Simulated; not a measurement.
In the unnamed program at the PBEsol level (PAW), Nb₃Sn in the A15 (Cr3Si type) structure (Pm-3n) relaxes to a = 5.259 Å. Its formation energy from the elements is -0.21 eV/atom, with no fitted shifts.

Electronic character: metallic (no gap). Gap from PBEsol with spin–orbit coupling: none (metallic).

An equation-of-state fit gives a bulk modulus of 176 GPa. The relaxed-ion elastic constants in GPa are C11 = 271, C12 = 129, C44 = 33.6. The elastic constants imply a Debye temperature near 287 K. The highest mode at Γ lies at 209 cm^-1.

Measured, for comparison: a (Å) 5.289 [temperature not stated; as given in arXiv:2406.00817] against 5.259; B₀ (GPa) 165 [0 K or low temperature; 4 K; as given in Z. W. Lu, Barry M. Klein, Physical Review Letters (1997), arXiv:cond-mat/9704251] against 176; K_Hill (GPa) 160 [room temperature; 300 K; as given in Z. W. Lu, Barry M. Klein, Physical Review Letters (1997), arXiv:cond-mat/9704251] against 176. The calculation is for a static lattice.

The PBEsol relaxation kept the symmetry of its start; of distortions, only those at the zone centre were tested. The run is not spin-polarised. As this level gives no gap, shear constants depend on the k-mesh and smearing (Fermi–Dirac, 0.1 eV here). As this level gives no gap, phonon frequencies hold no LO–TO term and depend on the k-mesh and smearing (Fermi–Dirac, 0.1 eV here). The references are the lowest solids computed at this level, not always the standard phases. Spin–orbit coupling is left out wherever it is not named.

Potentials: the later of the program's two PAW sets.
